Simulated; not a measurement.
# BSiPH (doublet): trial inputs and their diagnosis

3 inputs are run for BSiPH (doublet) as typed; the log has to tell whether the result can be used and what must change.

The runs use an electronic-structure code, Gaussian basis; the settings change from run to run.

20 further runs of the same task are left out: 8 that didn't finish, 12 set aside as unsound or not needed.

## Step 1: The system

The geometry is a PBE0/def2-TZVP stationary point (not a proven minimum) of the parent state, kept for this charge and spin.

4 atoms, charge 0, spin multiplicity 2.

Atoms are counted from 1 here; the program's logs count them from 0.

Bond lengths: B1–Si2 1.909 Å, B1–P3 1.756 Å, Si2–H4 1.489 Å. Angles: Si2–B1–P3 174.7°, B1–Si2–H4 123.1°.

## Step 2: Input 1

in.yaml

```yaml
crystal:
  periodic: [false, false, false]
  atoms:
    - {symbol: B, position_ang: [-0.000235, -0.216621, -0.738904]}
    - {symbol: Si, position_ang: [0.000057, -0.360027, 1.164652]}
    - {symbol: P, position_ang: [0.000067, -0.246140, -2.494670]}
    - {symbol: H, position_ang: [0.000110, 0.822787, 2.068922]}
basis:
  gaussian: {orbitals: STO-3G, point_charges: [{charge: 0.50, position_ang: [2.525, 0.444, 0.049]}]}
magnetization: {spin_polarized: false, initial_magnetization: 1}
correlation: {method: sc_nevpt2, electrons: outside_noble_gas, active_space: {window: {electrons: 3, orbitals: 3}, states: [{multiplicity: 2, weights: [1, 1]}], root: 2}}
```

Run with:

```
$ dft run in.yaml --threads 1 --pin off --events-out ev --progress --plain --max-ram 2393MiB
```

The program printed:

```text
Error: the active space averages no state 2, counted from zero
```

Wall time 0.03 s (1 thread of AMD EPYC, shared host).

What is wrong: The run was refused. The root asked for lies beyond the states averaged. Fix: average more states or name a lower root.

## Step 3: Input 2

in.yaml

```yaml
crystal:
  periodic: [false, false, false]
  atoms:
    - {symbol: B, position_ang: [-0.000235, -0.216621, -0.738904]}
    - {symbol: Si, position_ang: [0.000057, -0.360027, 1.164652]}
    - {symbol: P, position_ang: [0.000067, -0.246140, -2.494670]}
    - {symbol: H, position_ang: [0.000110, 0.822787, 2.068922]}
basis:
  gaussian: {orbitals: 6-31G, fitting: {mean_field: def2-universal-jkfit}}
magnetization: {spin_polarized: false, initial_magnetization: 1}
correlation: {active_space: {ras: {orbitals: [6, 1, 19], electrons: 10, max_holes: 2, max_particles: 2}, fixed_orbitals: true}}
accuracy: high
scf: {lower_state_search: off}
```

Same command.

The program printed:

```text
Functional definition: HF
  name "HF"
  cite "Fock, Z. Phys. 61, 126 (1930) doi:10.1007/BF01340294"
  parent pbe
  exchange = exact_x
  correlation = 0
these checks for a lower state are left out or cut short: stability, starts, cluster_reference, orbital_swaps, neighbouring_geometries, increment
349 factors; integrals over basis functions are off by at most 8.4e-2 eV
mean field evaluation 1: about -17812.5504 eV, gradient 1.9e1 eV
mean field evaluation 2: about -17810.5501 eV, gradient 2.9e1 eV
mean field evaluation 4: about -17815.0386 eV, gradient 1.2e0 eV
mean field evaluation 8: about -17814.9998 eV, gradient 5.1e-1 eV
mean field -17815.48849753 eV, -654.7071265125 hartree, gradient 1.5e-8 eV, S^2 0.750000; 0 other end points of the search recorded, 0 dependent functions left out
reference -17815.48849753 eV, -654.7071265125 hartree; 18, 17 occupied and 19, 20 virtual orbitals, 349 factors
Error: 10 electrons in 26 orbitals form no window around the highest filled level of the reference
```

Run time: 0.73 s. Hardware: 1 thread of AMD EPYC, shared host.

Diagnosis: The run stopped with an error. The electron count of the restricted space is wrong. To mend it, count the correlated electrons again.

## Step 4: Input 3

in.yaml

```yaml
crystal:
  periodic: [false, false, false]
  atoms:
    - {symbol: B, position_ang: [-0.000235, -0.216621, -0.738904]}
    - {symbol: Si, position_ang: [0.000057, -0.360027, 1.164652]}
    - {symbol: P, position_ang: [0.000067, -0.246140, -2.494670]}
    - {symbol: H, position_ang: [0.000110, 0.822787, 2.068922]}
basis:
  gaussian: {orbitals: STO-3G}
magnetization: {spin_polarized: false, initial_magnetization: 1}
correlation: {method: fic_mrcisd_q, electrons: all}
```

The command is unchanged.

The program printed:

```text
Error: this correlation method needs an active space: name one as the reference
```

Wall time 0.03 s (1 thread of AMD EPYC, shared host).

Diagnosis: The run was refused. This method needs an active space and has none. Fix: add an active_space block.

## Step 5: Summary

| input | level | ended | cause | time |
| --- | --- | --- | --- | --- |
| 1 | NEVPT2(3,3)/STO-3G | refused | the root asked for lies beyond the states averaged | 0.03 s |
| 2 | CISD/6-31G | stopped by an error | the electron count of the restricted space is wrong | 0.73 s |
| 3 | 'fic_mrcisd_q'/STO-3G | refused | this method needs an active space and has none | 0.03 s |

2 refused, 1 stopped by an error.
